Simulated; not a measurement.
# The cluster CoF₂ (doublet): inputs that go wrong

3 inputs were typed for the cluster CoF₂ (doublet). Each is run as it stands; the log then has to tell whether the result can be used.

Method: the settings change from run to run; program: unnamed code, Gaussian basis.

### 1 The molecule

An earlier PBE-D4 in a triple-zeta def2 set relaxation fixed the geometry.

3 atoms, charge 0, spin multiplicity 2.

Atoms are counted from 1 here; the program's logs count them from 0.

Bond lengths: Co1–F2 1.718 Å, Co1–F3 1.718 Å. Angles: F2–Co1–F3 180.0°.

As a file:

```csv
atom,x (Å),y (Å),z (Å)
Co1,0.0000,0.0000,0.0000
F2,0.2409,-0.6254,1.5821
F3,-0.2409,0.6254,-1.5822
```

### 2 Try 1

The input, in.yaml:

```yaml
crystal:
  periodic: [false, false, false]
  atoms:
    - {symbol: Co, position_ang: [0.000004, 0.000045, 0.000017]}
    - {symbol: F, position_ang: [0.240903, -0.625433, 1.582143]}
    - {symbol: F, position_ang: [-0.240907, 0.625388, -1.582160]}
basis:
  gaussian: {orbitals: def2-SVP}
magnetization: {spin_polarized: true, initial_magnetization: 1}
hamiltonian: {xc: {name: rPW86-PBE}}
accuracy: high
scf: {lower_state_search: full}
```

Command:

```console
$ dft run in.yaml --threads 4 --pin off --events-out ev --progress --plain --max-ram 3916MiB
```

The program printed:

```text
Functional definition: rPW86-PBE
  name "rPW86-PBE"
  cite "Murray, Lee & Langreth, J. Chem. Theory Comput. 5, 2754 (2009) doi:10.1021/ct900365q"
  cite "Perdew, Burke & Ernzerhof, Phys. Rev. Lett. 77, 3865 (1996) doi:10.1103/PhysRevLett.77.3865"
  parent pbe
  exchange = rpw86_x
  correlation = pbe_c
1130 factors; integrals over basis functions are off by at most 4.7e-9 eV
mean field evaluation 1: about -43074.0904 eV, gradient 3.8e1 eV
mean field evaluation 2: about -43074.0825 eV, gradient 3.8e1 eV
mean field evaluation 4: about -43063.0242 eV, gradient 5.9e1 eV
mean field evaluation 8: about -43079.9204 eV, gradient 7.2e-1 eV
mean field evaluation 16: about -43079.9202 eV, gradient 1.3e-3 eV
mean field evaluation 32: about -43080.0573 eV, gradient 1.2e0 eV
mean field evaluation 64: about -43079.6624 eV, gradient 8.8e-1 eV
mean field evaluation 96: about -43079.3924 eV, gradient 2.2e-4 eV
mean field evaluation 128: about -43079.6897 eV, gradient 1.3e-3 eV
mean field evaluation 160: about -43080.0558 eV, gradient 1.1e-5 eV
mean field evaluation 192: about -43080.0310 eV, gradient 3.8e-2 eV
mean field evaluation 224: about -43080.0132 eV, gradient 1.0e0 eV
mean field evaluation 256: about -43080.0310 eV, gradient 2.8e0 eV
mean field evaluation 288: about -43080.0558 eV, gradient 3.4e-2 eV
mean field evaluation 320: about -43079.9819 eV, gradient 4.3e0 eV
mean field evaluation 352: about -43079.9503 eV, gradient 1.5e0 eV
Error: SIGTERM received: run cancelled behind 379 evaluations of the mean field
```

Run time: 3 min. Hardware: 4 threads of Arm Neoverse V2, shared host.

What is wrong: The job was cancelled at its limit on wall time, after 379 evaluations of the mean field. It gives no final result. The size of the job: 3 atoms, 59 basis functions. What to do: restart with a longer limit.

### 3 Try 2

The input, in.yaml:

```yaml
crystal:
  periodic: [false, false, false]
  atoms:
    - {symbol: Co, position_ang: [0.000004, 0.000045, 0.000017]}
    - {symbol: F, position_ang: [0.240903, -0.625433, 1.582143]}
    - {symbol: F, position_ang: [-0.240907, 0.625388, -1.582160]}
basis:
  gaussian: {orbitals: STO-3G, nuclear_model: gaussian}
magnetization: {spin_polarized: true, initial_magnetization: 1}
hamiltonian: {xc: {name: TPSS}}
scf: {omitted_lower_state_checks: [starts]}
```

The command is unchanged.

The program printed:

```text
Error: YAML parse error: error: line 10 column 19: hamiltonian.xc: no functional is named "TPSS"; the names, which are not case-sensitive, are SVWN5, SPW92, PBE, PBE0, PBEsol, revPBE, revPBE0, RPBE, rPW86-PBE, HSE06, wPBEh, LC-wPBE, HISS, HF, BLYP, B3LYP, B3LYP5, BHLYP, CAM-B3LYP, r2SCAN, r2SCANh, r2SCAN0, r2SCAN50, B97, wB97, wB97X, wB97X-V, B97M-V, wB97M-V, B2PLYP, B2GP-PLYP, PBE0-DH, PBE-QIDH
  --> <input>:10:19
   |
 8 |   gaussian: {orbitals: STO-3G, nuclear_model: gaussian}
 9 | magnetization: {spin_polarized: true, initial_magnetization: 1}
10 | hamiltonian: {xc: {name: TPSS}}
   |                   ^ hamiltonian.xc: no functional is named "TPSS"; the names, which are not case-sensitive, are SVWN5, SPW92, PBE, PBE0, PBEsol, revPBE, revPBE0, RPBE, rPW86-PBE, HSE06, wPBEh, LC-wPBE, HISS, HF, BLYP, B3LYP, B3LYP5, BHLYP, CAM-B3LYP, r2SCAN, r2SCANh, r2SCAN0, r2SCAN50, B97, wB97, wB97X, wB97X-V, B97M-V, wB97M-V, B2PLYP, B2GP-PLYP, PBE0-DH, PBE-QIDH
11 | scf: {omitted_lower_state_checks: [starts]}
   |
```

It took 0.05 s on 4 threads of Arm Neoverse V2, shared host.

**Diagnosis.** The program refused the input. The method's name isn't one that the program takes here. To mend it, name a functional that the program knows.

### 4 Try 3

The input, in.yaml:

```yaml
crystal:
  periodic: [false, false, false]
  atoms:
    - {symbol: Co, position_ang: [0.030820, 0.015235, 0.010844]}
    - {symbol: F, position_ang: [0.203248, -0.636912, 1.587481]}
    - {symbol: F, position_ang: [-0.232371, 0.622692, -1.581772]}
basis:
  gaussian: {orbitals: "6-311G**", fitting: {mean_field: def2-universal-jkfit}}
magnetization: {spin_polarized: true, initial_magnetization: 1}
hamiltonian: {xc: {name: PBE0}}
scf: {lower_state_search: off}
```

Launched as before.

The program printed:

```text
Error: <dir> can't be read: No such file or directory (os error 2)
```

It took 0.05 s on 4 threads of Arm Neoverse V2, shared host.

**Diagnosis.** Nothing was computed: the input was turned down at the start. Its message: «<dir> can't be read: No such file or directory (os error 2)» The program finds no basis under the name given. The cure: name a listed orbital basis. Its coordinates are also moved off the relaxed structure.

### 5 Summary

```csv
try,level,ended,cause,time
1,rPW86-PBE/def2-SVP,timeout,the time limit,3 min
2,TPSS/STO-3G,refused,the method's name isn't one that the program takes here,0.05 s
3,PBE0/6-311G**,refused,the program finds no basis under the name given,0.05 s
```

In words: 1 timeout, 2 refused. A refusal costs next to no computing time.
